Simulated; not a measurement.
A comparison from first-principles data. A memory or back-end transistor wants light electrons for drive current and a wide gap for a vanishing off-current.

SnO2 serves as the reference. Temperature 300 K, k_BT = 0.02585 eV; N_c and N_v are scaled from 300 K as T^1.5.

Where the numbers come from: gap: HSE06, on its own, a semilocal or the measured cell; electron mass: PBEsol, conductivity mass at 300 K from full bands, harmonic mean over directions; N_c, N_v: PBEsol, full bands at 300 K. Cells of the HSE06 gaps: its own cell for CsI, CsBr; the r²SCAN cell for SnO2; the measured cell for CsAu (CsCl type). Band-transport values of all rows: cell and atoms relaxed with PBEsol.

Runs started from generated or typed cells of the structure named: SnO2 (for some of its values). Not checked to be the ambient phase: CsAu (CsCl type). Spin–orbit coupling is left out unless named; in separate runs it moves the gap by CsI −0.23 eV (r²SCAN), CsBr −0.17 eV (r²SCAN); it moves the gap of SnO2 by under 0.05 eV; no shift is given for CsAu (CsCl type).

```tsv
crystal	E_g (eV)	electron mass (mₑ)	N_c (cm⁻³)	N_v (cm⁻³)	measured gap (eV)
CsI (CsCl type)	4.73	0.28	3.8e18	1.6e20	6.20
SnO2 (rutile), reference	2.84	0.19	1.9e18	4.7e19	–
CsBr (CsCl type)	5.50	0.30	4.1e18	4.3e20	7.30
CsAu (CsCl type)	1.15	0.23	1.0e19	1.5e18	–
```

Model: v = √(2k_BT/πm) = 3.346×10⁷ cm/s × √(k_BT/m), k_BT in eV and m in mₑ; log₁₀ n_i = ½ log₁₀(N_c N_v) + 1.5 log₁₀(T/300) − E_g/(2k_BT ln 10); relative velocity = v/v_ref.

Task: Work out injection velocity, log n_i and relative velocity for CsAu (CsCl type).

Result: 
1. v = 3.346 × √(0.02585/0.23) = 1.122 × 10⁷ cm/s
2. log n_i: ½ log₁₀(1.0e19 × 1.5e18) + 1.5 log₁₀(300/300) − 1.15/(2 × 0.02585 × 2.3026) = 8.9
3. relative velocity: 1.122/1.234 = 0.91

Task: Which order results for relative velocity (highest first)?

Result: The same steps for every row:

| crystal | injection velocity (10⁷ cm/s) | log₁₀ n_i (cm⁻³) | velocity (relative) |
|---|---|---|---|
| CsI (CsCl type) | 1.017 | −20.3 | 0.82 |
| SnO2 (rutile), reference | 1.234 | −4.9 | 1.00 |
| CsBr (CsCl type) | 0.982 | −26.6 | 0.80 |
| CsAu (CsCl type) | 1.122 | 8.9 | 0.91 |

By relative velocity (highest first): SnO2 (1.00 ± 0.13) ≈ CsAu (CsCl type) (0.91 ± 0.11) ≈ CsI (0.82 ± 0.10) ≈ CsBr (0.80 ± 0.099). The ± follows from allowances picked for this note (electron mass 25 %), carried to first order and added in quadrature, each row's own inputs moving alone; ≈ joins neighbours closer than their two ± added in quadrature. 0 of the 3 others clearly beat the reference on this figure.

Gap, computed minus measured: CsI −1.47 eV, CsBr −1.80 eV.

Where spin–orbit coupling would split a band off the valence top, as in tetrahedral arsenides, selenides and heavier, N_v without it runs high. Real off-currents are set by defects, contacts and tunnelling long before the intrinsic limit. HSE06 gaps come from coarse meshes and special points. Where several phases of a formula are at hand, those over 0.1 eV/atom above the lowest were not drawn (by r²SCAN where it compared them, else by the largest value; a layered or molecular lowest phase counts only with a dispersion term); other phases could lie lower still. Crystals of Pb, Bi, Tl or Hg, those whose gap spin–orbit coupling moves by over 0.3 eV, and those of Te, I or Sb with no such test at hand were not drawn. Rows are perfect crystals in the structures named, stable or not; films, defects and interfaces will differ. Rows were sampled with a lean to familiar crystals, related or not, whatever their agreement with measurement; tables with many equal figures were not kept. Limits of the draw: gap of 0.5 to 6.5 eV, mass under 1.5 mₑ; for masses, a gap over 0.5 eV at their level and directions within a factor of 2; no unfamiliar magnets, and cubic perovskites only if shown or known to be stable. As a rule kept out of such tables: 4f compounds, open-shell compounds run without a Hubbard term, cells found unstable in the tests at hand, cells close to a higher symmetry, and runs set to a pressure or over 12 % in volume from the crystal's fullest run. A dash marks a value that is not given here.

A measured value of the kinds listed is shown where the reference table holds a checked lead value of that kind for the structure, not marked there as doubtful, approximate or recalled, whatever its agreement with ours; values from the Materials Project, the COD, web pages and sources after 2024 are not used, and direct gaps only where our runs find the gap direct. Sources of the measured entries: CsI gap (temperature not stated), CsBr gap (temperature not stated), as given in arXiv:cond-mat/9809176. Differences from them hold thermal and zero-point effects unless the basis says static lattice.
